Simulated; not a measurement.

How much of the correlation energy of SiNH (singlet) does each wave-function method recover here?

Computed with an electronic-structure code, Gaussian basis. Level: 6-31G, core rule «outside noble gas», up to 6 orbitals frozen.

The runs, in order: UHF; CCSD(T) on RHF; CCSD(T) on UHF; BCCD(T) on RHF; CISD; CCSDT(Q) on RHF; CCSDT(Q) on UHF; CISDTQ; CCSDTQ on RHF; CASSCF and MRCISD+Q, 2 electrons in 2 orbitals; CASSCF and NEVPT2, 2 electrons in 2 orbitals; CASSCF and MRCISD+Q, 10 electrons in 9 orbitals; CASSCF and NEVPT4(SD), 10 electrons in 9 orbitals; CASSCF and NEVPT2, 10 electrons in 9 orbitals; Full CI.

15 further runs of the same task are left out: 4 for a known fault of the program, 7 that didn't finish, 4 set aside as unsound or not needed.

## Step 1: The system

The geometry derives from a PBE0/def2-TZVP stationary point (not a proven minimum). All distances are scaled together.

3 atoms, charge 0, spin multiplicity 1.

Atoms are counted from 1 here; the program's logs count them from 0.

No contacts short enough for the rule that draws bonds.

In the tables R marks a restricted determinant and U an unrestricted one; 'pair' is the active space of 2 electrons in 2 orbitals; 'valence' is the active space of 10 electrons in 9 orbitals; energies count from the table's Hartree-Fock row.

## Step 2: UHF

in.yaml reads:

```yaml
crystal:
  periodic: [false, false, false]
  atoms:
    - {symbol: Si, position_ang: [0.000000, 0.000000, 0.041149]}
    - {symbol: N, position_ang: [0.000000, 0.000000, -2.713069]}
    - {symbol: H, position_ang: [0.000000, 0.000000, 2.671921]}
basis:
  gaussian: {orbitals: 6-31G}
magnetization: {spin_polarized: true, initial_magnetization: 0}
hamiltonian: {xc: hf}
output: {orbitals: {seedname: orbitals}}
```

The run is started by

```console
$ dft run in.yaml --threads 1 --pin off --events-out ev --progress --plain --max-ram 2393MiB
```

Standard output:

```text
Functional definition: HF
  name "HF"
  cite "Fock, Z. Phys. 61, 126 (1930) doi:10.1007/BF01340294"
  parent pbe
  exchange = exact_x
  correlation = 0
304 factors; integrals over basis functions are off by at most 1.8e-4 eV
mean field evaluation 1: about -9322.7450 eV, gradient 5.1e1 eV
mean field evaluation 2: about -9322.7591 eV, gradient 5.1e1 eV
mean field evaluation 4: about -9343.5978 eV, gradient 8.0e0 eV
mean field evaluation 8: about -9344.9134 eV, gradient 3.8e-1 eV
mean field evaluation 16: about -9344.9135 eV, gradient 1.5e-4 eV
mean field evaluation 32: about -9348.9342 eV, gradient 2.6e0 eV
mean field evaluation 64: about -9350.8569 eV, gradient 1.2e-5 eV
mean field evaluation 96: about -9352.8340 eV, gradient 4.4e-1 eV
mean field evaluation 128: about -9348.1156 eV, gradient 9.7e0 eV
mean field evaluation 160: about -9349.9143 eV, gradient 4.1e0 eV
mean field evaluation 192: about -9349.2266 eV, gradient 7.3e-1 eV
mean field evaluation 224: about -9345.1841 eV, gradient 1.8e0 eV
mean field evaluation 256: about -9340.4463 eV, gradient 2.6e1 eV
mean field evaluation 288: about -9342.6235 eV, gradient 1.9e1 eV
mean field evaluation 320: about -9346.2730 eV, gradient 6.4e0 eV
mean field evaluation 352: about -9339.0126 eV, gradient 1.6e1 eV
mean field -9352.88592421 eV, -343.7122181009 hartree, gradient 1.0e-6 eV, S^2 2.987771; 9 other end points of the search recorded, 0 dependent functions left out
reference -9352.88592421 eV, -343.7122181009 hartree; 11, 11 occupied and 13, 13 virtual orbitals, 304 factors
Total energy: -9352.88592421 eV, -343.7122181009 hartree
```

Run time: 0.81 s. Hardware: 1 thread of Arm Neoverse V1, shared host.

From the report: ⟨S²⟩ of the determinant 2.988 (pure singlet: 0.00). The determinant is far from a pure spin state, so its energy mixes those of several spin states (harmless only where they are near-degenerate, as at dissociation).

The unrestricted solution breaks the spin symmetry, so the restricted determinant is unstable here.

## Step 3: CCSD(T) on RHF

in.yaml, as its differences from that of step 2:

```diff
@@ -8,4 +8,3 @@
   gaussian: {orbitals: 6-31G}
-magnetization: {spin_polarized: true, initial_magnetization: 0}
-hamiltonian: {xc: hf}
-output: {orbitals: {seedname: orbitals}}
+magnetization: {spin_polarized: false}
+correlation: {method: ccsd_t, electrons: outside_noble_gas}
```

Launched as before.

Standard output (excerpt; [...] marks lines left out):

```text
Functional definition: HF
  name "HF"
  cite "Fock, Z. Phys. 61, 126 (1930) doi:10.1007/BF01340294"
  parent pbe
[...]
304 factors; integrals over basis functions are off by at most 1.8e-4 eV
[...]
mean field -9345.33961473 eV, -343.4348963425 hartree, gradient 5.5e-6 eV, S^2 0.000000; 27 other end points of the search recorded, 0 dependent functions left out; unrestricted orbitals would lower it
[...]
determinant -9345.33961473 eV, -343.4348963425 hartree, with singles and doubles -9351.68917961 eV, -343.6682385480 hartree
determinant -9345.26419779 eV, -343.4321248212 hartree, with singles and doubles -9351.27591226 eV, -343.6530512531 hartree
determinant -9345.20887144 eV, -343.4300916154 hartree, with singles and doubles -9350.82447059 eV, -343.6364610776 hartree
determinant -9345.02228511 eV, -343.4232346942 hartree, with singles and doubles -9351.43380858 eV, -343.6588538359 hartree
[...]
determinant -9345.02228511 eV, -343.4232346942 hartree, with singles and doubles -9352.33389974 eV, -343.6919315759 hartree
determinant -9344.91349977 eV, -343.4192369067 hartree, with singles and doubles -9351.83596695 eV, -343.6736328833 hartree
[...]
unrestricted determinant -9352.88592420 eV, -343.7122181007 hartree, S^2 2.9878
6 core orbitals not correlated: weight in the atoms' cores, before any rotation towards them, 1.000 or more for the frozen orbitals, at most 0.000 for the correlated occupied ones
reference -9345.02228511 eV, -343.4232346942 hartree; 5, 5 occupied and 13, 13 virtual orbitals, 304 factors
second order -5.17487265 eV of doubles, -0.00000000 eV of singles
cycle   1  -4.92486563 eV  change    -1.1e0 eV  update   1.7e-1
[...]
cycle  31  -7.31160720 eV  change    2.3e-6 eV  update   1.9e-6
perturbative correction -1.25411243 eV, -0.0460877817 hartree
WARN: the results are in doubt because among natural orbitals full CI differs from the method by -1.143 eV
Total energy: -9353.58800474 eV, -343.7380190846 hartree
In doubt: among natural orbitals full CI differs from the method by -1.143 eV
```

It took 2.5 s on 1 thread of Arm Neoverse V1, shared host.

From the report: correlation -8.5657 eV; T1 0.146; largest double amplitude 0.63. The program marks this result as in doubt; its last lines say why.

## Step 4: CCSD(T) on UHF

in.yaml, as its differences from that of step 3:

```diff
@@ -8,3 +8,3 @@
   gaussian: {orbitals: 6-31G}
-magnetization: {spin_polarized: false}
+magnetization: {spin_polarized: true, initial_magnetization: 0}
 correlation: {method: ccsd_t, electrons: outside_noble_gas}
```

Launched as before.

Standard output (excerpt; [...] marks lines left out):

```text
Functional definition: HF
  name "HF"
  cite "Fock, Z. Phys. 61, 126 (1930) doi:10.1007/BF01340294"
  parent pbe
[...]
304 factors; integrals over basis functions are off by at most 1.8e-4 eV
[...]
mean field -9352.88592421 eV, -343.7122181009 hartree, gradient 1.0e-6 eV, S^2 2.987771; 23 other end points of the search recorded, 0 dependent functions left out
determinant -9352.88592421 eV, -343.7122181009 hartree, with singles and doubles -9354.59783899 eV, -343.7751298089 hartree
determinant -9352.27021751 eV, -343.6895912971 hartree, with singles and doubles -9354.26117394 eV, -343.7627575962 hartree
determinant -9351.05484460 eV, -343.6449271665 hartree, with singles and doubles -9353.99333042 eV, -343.7529145285 hartree
determinant -9350.97923057 eV, -343.6421484022 hartree, with singles and doubles -9353.95811049 eV, -343.7516202201 hartree
[...]
determinant -9349.96954394 eV, -343.6050431029 hartree, with no singles and doubles
determinant -9349.93190298 eV, -343.6036598232 hartree, with singles and doubles -9354.72353205 eV, -343.7797489433 hartree
determinant -9349.90607931 eV, -343.6027108207 hartree, with no singles and doubles
determinant -9345.02228511 eV, -343.4232346942 hartree, with singles and doubles -9352.33387659 eV, -343.6919307251 hartree
determinant -9344.91349977 eV, -343.4192369067 hartree, with singles and doubles -9351.83594112 eV, -343.6736319343 hartree
6 core orbitals not correlated: weight in the atoms' cores, before any rotation towards them, 1.000 or more for the frozen orbitals, at most 0.000 for the correlated occupied ones
reference -9352.88592421 eV, -343.7122181009 hartree; 5, 5 occupied and 13, 13 virtual orbitals, 304 factors
second order -1.20287895 eV of doubles, -0.00000000 eV of singles
cycle   1  -1.72260981 eV  change   -1.7e-6 eV  update   4.4e-6
perturbative correction -0.02682690 eV, -0.0009858704 hartree
Total energy: -9354.63536092 eV, -343.7765087142 hartree
```

Run time: 15 s. Hardware: 1 thread of Arm Neoverse V1, shared host.

From the report: ⟨S²⟩ of the determinant 2.988 (pure singlet: 0.00); correlation -1.7494 eV; T1 0.025; largest double amplitude 0.09. The determinant is far from a pure spin state, so its energy mixes those of several spin states (harmless only where they are near-degenerate, as at dissociation).

## Step 5: BCCD(T) on RHF

in.yaml, as its differences from that of step 4:

```diff
@@ -8,3 +8,3 @@
   gaussian: {orbitals: 6-31G}
-magnetization: {spin_polarized: true, initial_magnetization: 0}
-correlation: {method: ccsd_t, electrons: outside_noble_gas}
+magnetization: {spin_polarized: false}
+correlation: {method: bccd_t, electrons: outside_noble_gas}
```

Same command.

Standard output (excerpt; [...] marks lines left out):

```text
Functional definition: HF
  name "HF"
  cite "Fock, Z. Phys. 61, 126 (1930) doi:10.1007/BF01340294"
  parent pbe
[...]
304 factors; integrals over basis functions are off by at most 1.8e-4 eV
[...]
mean field -9345.33961473 eV, -343.4348963425 hartree, gradient 5.5e-6 eV, S^2 0.000000; 27 other end points of the search recorded, 0 dependent functions left out; unrestricted orbitals would lower it
[...]
determinant -9345.33961473 eV, -343.4348963425 hartree, with singles and doubles -9351.68917961 eV, -343.6682385480 hartree
determinant -9345.26419779 eV, -343.4321248212 hartree, with singles and doubles -9351.27591226 eV, -343.6530512531 hartree
determinant -9345.20887144 eV, -343.4300916154 hartree, with singles and doubles -9350.82447059 eV, -343.6364610776 hartree
determinant -9345.02228511 eV, -343.4232346942 hartree, with singles and doubles -9351.43380858 eV, -343.6588538359 hartree
[...]
determinant -9344.91349977 eV, -343.4192369067 hartree, with singles and doubles -9351.83596695 eV, -343.6736328833 hartree
[...]
unrestricted determinant -9352.88592420 eV, -343.7122181007 hartree, S^2 2.9878
6 core orbitals not correlated: weight in the atoms' cores, before any rotation towards them, 1.000 or more for the frozen orbitals, at most 0.000 for the correlated occupied ones
reference -9345.02228511 eV, -343.4232346942 hartree; 5, 5 occupied and 13, 13 virtual orbitals, 304 factors
second order -5.17487265 eV of doubles, -0.00000000 eV of singles
cycle   1  -6.85925678 eV  change    4.5e-1 eV  update   2.8e-1
[...]
the amplitudes didn't converge, or were refused; trying again from first-order amplitudes
[...]
cycle  60  -13.38576381 eV  change    4.1e-6 eV  update   5.1e-7
perturbative correction -5.07441431 eV, -0.1864812865 hartree
WARN: the results are in doubt because among natural orbitals full CI differs from the method by +3.143 eV
Total energy: -9363.48246323 eV, -344.1016337274 hartree
In doubt: among natural orbitals full CI differs from the method by +3.143 eV
```

It took 3.2 s on 1 thread of Arm Neoverse V1, shared host.

From the report: correlation -18.4602 eV; largest double amplitude 0.99. The program marks this result as in doubt; its last lines say why.

## Step 6: CISD

in.yaml, as its differences from that of step 5:

```diff
@@ -8,3 +8,2 @@
   gaussian: {orbitals: 6-31G}
-magnetization: {spin_polarized: false}
-correlation: {method: bccd_t, electrons: outside_noble_gas}
+correlation: {active_space: {ras: {orbitals: [5, 0, 13], electrons: 10, max_holes: 2, max_particles: 2}, fixed_orbitals: true}}
```

Launched as before.

Standard output (excerpt; [...] marks lines left out):

```text
Functional definition: HF
  name "HF"
  cite "Fock, Z. Phys. 61, 126 (1930) doi:10.1007/BF01340294"
  parent pbe
[...]
304 factors; integrals over basis functions are off by at most 1.8e-4 eV
[...]
mean field -9345.33961473 eV, -343.4348963425 hartree, gradient 5.5e-6 eV, S^2 0.000000; 24 other end points of the search recorded, 0 dependent functions left out
reference -9345.33961473 eV, -343.4348963425 hartree; 11, 11 occupied and 13, 13 virtual orbitals, 304 factors
state -9350.60786382 eV, -343.6285009256 hartree
Total energy: -9350.60786382 eV, -343.6285009256 hartree
```

Wall time 1.1 s (1 thread of Arm Neoverse V1, shared host).

From the report: 3,236 determinants.

## Step 7: CCSDT(Q) on RHF

in.yaml, as its differences from that of step 6:

```diff
@@ -8,2 +8,3 @@
   gaussian: {orbitals: 6-31G}
-correlation: {active_space: {ras: {orbitals: [5, 0, 13], electrons: 10, max_holes: 2, max_particles: 2}, fixed_orbitals: true}}
+magnetization: {spin_polarized: false}
+correlation: {method: ccsdt_q, electrons: outside_noble_gas}
```

Launched as before.

Standard output (excerpt; [...] marks lines left out):

```text
Functional definition: HF
  name "HF"
  cite "Fock, Z. Phys. 61, 126 (1930) doi:10.1007/BF01340294"
  parent pbe
[...]
502 factors; integrals over basis functions are off by at most 5.4e-8 eV
[...]
mean field -9345.33965646 eV, -343.4348978763 hartree, gradient 5.4e-6 eV, S^2 0.000000; 27 other end points of the search recorded, 0 dependent functions left out; unrestricted orbitals would lower it
[...]
determinant -9345.33965646 eV, -343.4348978763 hartree, with singles and doubles -9351.68919230 eV, -343.6682390144 hartree
determinant -9345.26424198 eV, -343.4321264451 hartree, with singles and doubles -9351.27574011 eV, -343.6530449266 hartree
determinant -9345.20894421 eV, -343.4300942896 hartree, with singles and doubles -9350.82446436 eV, -343.6364608488 hartree
determinant -9345.02234140 eV, -343.4232367628 hartree, with singles and doubles -9351.43390708 eV, -343.6588574557 hartree
[...]
determinant -9344.91357380 eV, -343.4192396271 hartree, with singles and doubles -9351.83609323 eV, -343.6736375241 hartree
unrestricted determinant -9352.88606211 eV, -343.7122231688 hartree, S^2 2.9878
6 core orbitals not correlated: weight in the atoms' cores, before any rotation towards them, 1.000 or more for the frozen orbitals, at most 0.000 for the correlated occupied ones
reference -9345.02234140 eV, -343.4232367628 hartree; 5, 5 occupied and 13, 13 virtual orbitals, 502 factors
second order -5.17499514 eV of doubles, -0.00000000 eV of singles
cycle   1  -4.92492618 eV  change    -1.1e0 eV  update   1.8e-1
[...]
cycle  97  -7.46772874 eV  change    4.5e-7 eV  update   1.8e-7
perturbative correction -0.17476709 eV, -0.0064225720 hartree
WARN: the results are in doubt because among natural orbitals full CI differs from the method by -2.091 eV
WARN: the method's energy lies above the unrestricted determinant's, so it is not that of the lowest state
Total energy: -9352.66483723 eV, -343.7040933041 hartree
In doubt: among natural orbitals full CI differs from the method by -2.091 eV
```

It took 5.5 s on 1 thread of Arm Neoverse V1, shared host.

From the report: correlation -7.6425 eV; T1 0.105; largest double amplitude 0.72. The program marks this result as in doubt; its last lines say why.

## Step 8: CCSDT(Q) on UHF

in.yaml, as its differences from that of step 7:

```diff
@@ -8,3 +8,3 @@
   gaussian: {orbitals: 6-31G}
-magnetization: {spin_polarized: false}
+magnetization: {spin_polarized: true, initial_magnetization: 0}
 correlation: {method: ccsdt_q, electrons: outside_noble_gas}
```

Same command.

Standard output (excerpt; [...] marks lines left out):

```text
Functional definition: HF
  name "HF"
  cite "Fock, Z. Phys. 61, 126 (1930) doi:10.1007/BF01340294"
  parent pbe
[...]
502 factors; integrals over basis functions are off by at most 5.4e-8 eV
[...]
mean field -9352.88606212 eV, -343.7122231691 hartree, gradient 1.2e-6 eV, S^2 2.987768; 23 other end points of the search recorded, 0 dependent functions left out
determinant -9352.88606212 eV, -343.7122231691 hartree, with singles and doubles -9354.59796028 eV, -343.7751342660 hartree
determinant -9352.27037189 eV, -343.6895969703 hartree, with singles and doubles -9354.26130226 eV, -343.7627623120 hartree
determinant -9351.05493460 eV, -343.6449304737 hartree, with singles and doubles -9353.99339097 eV, -343.7529167535 hartree
determinant -9350.97932558 eV, -343.6421518937 hartree, with singles and doubles -9353.95819410 eV, -343.7516232925 hartree
[...]
determinant -9349.93206685 eV, -343.6036658453 hartree, with singles and doubles -9354.72360360 eV, -343.7797515728 hartree
determinant -9349.90623550 eV, -343.6027165606 hartree, with no singles and doubles
determinant -9345.02234140 eV, -343.4232367628 hartree, with singles and doubles -9352.33395333 eV, -343.6919335452 hartree
determinant -9344.91357380 eV, -343.4192396271 hartree, with singles and doubles -9351.83606335 eV, -343.6736364258 hartree
6 core orbitals not correlated: weight in the atoms' cores, before any rotation towards them, 1.000 or more for the frozen orbitals, at most 0.000 for the correlated occupied ones
reference -9352.88606212 eV, -343.7122231691 hartree; 5, 5 occupied and 13, 13 virtual orbitals, 502 factors
second order -1.20288569 eV of doubles, -0.00000000 eV of singles
cycle   1  -1.49971662 eV  change   -3.0e-1 eV  update   5.4e-2
[...]
cycle  28  -1.79415569 eV  change    1.4e-7 eV  update   9.0e-8
perturbative correction -0.00649986 eV, -0.0002388653 hartree
Total energy: -9354.68671767 eV, -343.7783960399 hartree
```

Run time: 30 s. Hardware: 1 thread of Arm Neoverse V1, shared host.

From the report: ⟨S²⟩ of the determinant 2.988 (pure singlet: 0.00); correlation -1.8007 eV; T1 0.039; largest double amplitude 0.20. The determinant is far from a pure spin state, so its energy mixes those of several spin states (harmless only where they are near-degenerate, as at dissociation).

## Step 9: CISDTQ

in.yaml, as its differences from that of step 8:

```diff
@@ -8,3 +8,2 @@
   gaussian: {orbitals: 6-31G}
-magnetization: {spin_polarized: true, initial_magnetization: 0}
-correlation: {method: ccsdt_q, electrons: outside_noble_gas}
+correlation: {active_space: {ras: {orbitals: [5, 0, 13], electrons: 10, max_holes: 4, max_particles: 4}, fixed_orbitals: true}}
```

Launched as before.

Standard output (excerpt; [...] marks lines left out):

```text
Functional definition: HF
  name "HF"
  cite "Fock, Z. Phys. 61, 126 (1930) doi:10.1007/BF01340294"
  parent pbe
[...]
304 factors; integrals over basis functions are off by at most 1.8e-4 eV
[...]
mean field -9345.33961473 eV, -343.4348963425 hartree, gradient 5.5e-6 eV, S^2 0.000000; 24 other end points of the search recorded, 0 dependent functions left out
reference -9345.33961473 eV, -343.4348963425 hartree; 11, 11 occupied and 13, 13 virtual orbitals, 304 factors
state -9353.88361006 eV, -343.7488823795 hartree
Total energy: -9353.88361006 eV, -343.7488823795 hartree
```

Run time: 12 s. Hardware: 1 thread of Arm Neoverse V1, shared host.

From the report: 549,052 determinants.

## Step 10: CCSDTQ on RHF

in.yaml, as its differences from that of step 9:

```diff
@@ -8,2 +8,3 @@
   gaussian: {orbitals: 6-31G}
-correlation: {active_space: {ras: {orbitals: [5, 0, 13], electrons: 10, max_holes: 4, max_particles: 4}, fixed_orbitals: true}}
+magnetization: {spin_polarized: false}
+correlation: {method: ccsdtq, electrons: outside_noble_gas}
```

Same command.

Standard output (excerpt; [...] marks lines left out):

```text
Functional definition: HF
  name "HF"
  cite "Fock, Z. Phys. 61, 126 (1930) doi:10.1007/BF01340294"
  parent pbe
[...]
502 factors; integrals over basis functions are off by at most 5.4e-8 eV
[...]
mean field -9345.33965646 eV, -343.4348978763 hartree, gradient 5.4e-6 eV, S^2 0.000000; 27 other end points of the search recorded, 0 dependent functions left out; unrestricted orbitals would lower it
[...]
determinant -9345.33965646 eV, -343.4348978763 hartree, with singles and doubles -9351.68919230 eV, -343.6682390144 hartree
determinant -9345.26424198 eV, -343.4321264451 hartree, with singles and doubles -9351.27574011 eV, -343.6530449266 hartree
determinant -9345.20894421 eV, -343.4300942896 hartree, with singles and doubles -9350.82446436 eV, -343.6364608488 hartree
determinant -9345.02234140 eV, -343.4232367628 hartree, with singles and doubles -9351.43390708 eV, -343.6588574557 hartree
[...]
determinant -9345.02234140 eV, -343.4232367628 hartree, with singles and doubles -9352.33397628 eV, -343.6919343888 hartree
determinant -9344.91357380 eV, -343.4192396271 hartree, with singles and doubles -9351.83609323 eV, -343.6736375241 hartree
unrestricted determinant -9352.88606211 eV, -343.7122231688 hartree, S^2 2.9878
6 core orbitals not correlated: weight in the atoms' cores, before any rotation towards them, 1.000 or more for the frozen orbitals, at most 0.000 for the correlated occupied ones
reference -9345.02234140 eV, -343.4232367628 hartree; 5, 5 occupied and 13, 13 virtual orbitals, 502 factors
second order -5.17499514 eV of doubles, -0.00000000 eV of singles
cycle   1  -4.92492459 eV  change    -1.1e0 eV  update   1.8e-1
[...]
the amplitudes didn't converge, or were refused; trying again from the screening CCSD amplitudes
[...]
cycle 136  -9.74455485 eV  change   -2.5e-8 eV  update   8.9e-9
WARN: these amplitudes may be one of several solutions (largest doubles amplitude 1.40, level shift 7.16 eV)
WARN: the results are in doubt because a second pair is broken (4.89)
Total energy: -9354.76689625 eV, -343.7813425485 hartree
In doubt: a second pair is broken (4.89)
```

Wall time 3.5 min (1 thread of Arm Neoverse V1, shared host).

From the report: correlation -9.7446 eV; T1 0.460; largest double amplitude 1.40. Mind the lines of doubt at the end of the log.

(Continued in part 2 of 2.)
